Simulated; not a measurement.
# BSiH5 (singlet): trial inputs and their diagnosis at distance B1–H4 along a hydrogen transfer = 1.603 Å

2 inputs are run for BSiH5 (singlet) as typed; the log has to tell whether the result can be used and what must change.

Method: the settings change from run to run; program: unnamed code, Gaussian basis.

6 further runs of the same task are left out: 1 for a mislabelled method, 4 that didn't finish, 1 set aside as unsound or not needed.

### 1 The geometry

The geometry derives from fragments relaxed apart (PBE0/def2-TZVP) and kept rigid, so it is no stationary point. A hydrogen atom is moved between rigid fragments.

7 atoms, charge 0, spin multiplicity 1.

Atoms are counted from 1 here; the program's logs count them from 0.

Bond lengths: B1–H2 1.193 Å, B1–H3 1.193 Å, Si5–H6 1.526 Å, Si5–H7 1.526 Å. Angles: H2–B1–H3 120.0°, H6–Si5–H7 91.2°.

### 2 Input 1

in.yaml

```yaml
crystal:
  periodic: [false, false, false]
  atoms:
    - {symbol: B, position_ang: [-2.332621, 0.040114, 0.000000]}
    - {symbol: H, position_ang: [-2.929354, 1.073685, 0.000000]}
    - {symbol: H, position_ang: [-2.929354, -0.993457, 0.000000]}
    - {symbol: H, position_ang: [-0.729621, 0.040114, 0.000000]}
    - {symbol: Si, position_ang: [1.017379, 0.040114, 0.000000]}
    - {symbol: H, position_ang: [1.629560, -0.834170, 1.090012]}
    - {symbol: H, position_ang: [1.629560, -0.834170, -1.090012]}
basis:
  gaussian: {orbitals: "6-31G*"}
correlation: {method: fic_mrcisd_q, electrons: all, active_space: {window: {electrons: 2, orbitals: 2}}}
accuracy: high
magnetization: {spin_polarized: true, initial_magnetization: 0}
```

Launch:

```console
> dft run in.yaml --threads 1 --pin off --events-out ev --progress --plain --max-ram 2393MiB
```

Log:

```text
Error: invalid value for `correlation.active_space`: it starts from restricted Hartree–Fock orbitals; set hamiltonian.xc: hf without magnetization.spin_polarized
```

Wall time 0.03 s (1 thread of Arm Neoverse V1, shared host).

Diagnosis: The run was refused. An active space is asked on unrestricted orbitals. Fix: drop spin_polarized: true.

### 3 Input 2

in.yaml

```yaml
crystal:
  periodic: [false, false, false]
  atoms:
    - {symbol: B, position_ang: [-2.332621, 0.040114, 0.000000]}
    - {symbol: H, position_ang: [-2.929354, 1.073685, 0.000000]}
    - {symbol: H, position_ang: [-2.929354, -0.993457, 0.000000]}
    - {symbol: H, position_ang: [-0.729621, 0.040114, 0.000000]}
    - {symbol: Si, position_ang: [1.017379, 0.040114, 0.000000]}
    - {symbol: H, position_ang: [1.629560, -0.834170, 1.090012]}
    - {symbol: H, position_ang: [1.629560, -0.834170, -1.090012]}
basis:
  gaussian: {orbitals: cc-pVDZ}
correlation: {active_space: {window: {electrons: 2, orbitals: 1}}}
scf: {lower_state_search: off}
```

Launched as before.

Log:

```text
Functional definition: HF
  name "HF"
  cite "Fock, Z. Phys. 61, 126 (1930) doi:10.1007/BF01340294"
  parent pbe
  exchange = exact_x
  correlation = 0
these checks for a lower state are left out or cut short: stability, starts, cluster_reference, orbital_swaps, neighbouring_geometries, increment
530 factors; integrals over basis functions are off by at most 1.5e-3 eV
mean field evaluation 1: about -8607.0802 eV, gradient 1.4e1 eV
mean field evaluation 2: about -8607.0814 eV, gradient 1.4e1 eV
mean field evaluation 4: about -8608.2366 eV, gradient 1.4e0 eV
mean field evaluation 8: about -8608.2513 eV, gradient 4.9e-4 eV
mean field -8608.25128621 eV, -316.3473998860 hartree, gradient 2.1e-6 eV, S^2 0.000000; 0 other end points of the search recorded, 0 dependent functions left out
reference -8608.25128621 eV, -316.3473998860 hartree; 12, 12 occupied and 45, 45 virtual orbitals, 530 factors
state -8608.25128621 eV, -316.3473998860 hartree
Total energy: -8608.25128621 eV, -316.3473998860 hartree
Checks for a lower state left out: stability, starts, cluster_reference, orbital_swaps, neighbouring_geometries, increment
```

Wall time 0.3 s (1 thread of Arm Neoverse V1, shared host).

The program accepted this input and the run converged. From the report: 1 determinant; active occupations 2.00. With so small a space the active step adds no correlation: the energy is the mean field's.

### 4 Summary

```
input                 level      ended                                              cause    time
    1  MRCISD+Q(2,2)/6-31G*    refused  an active space is asked on unrestricted orbitals  0.03 s
    2   CASSCF(2,1)/cc-pVDZ  converged                                                      0.3 s
```

1 refused, 1 converged.
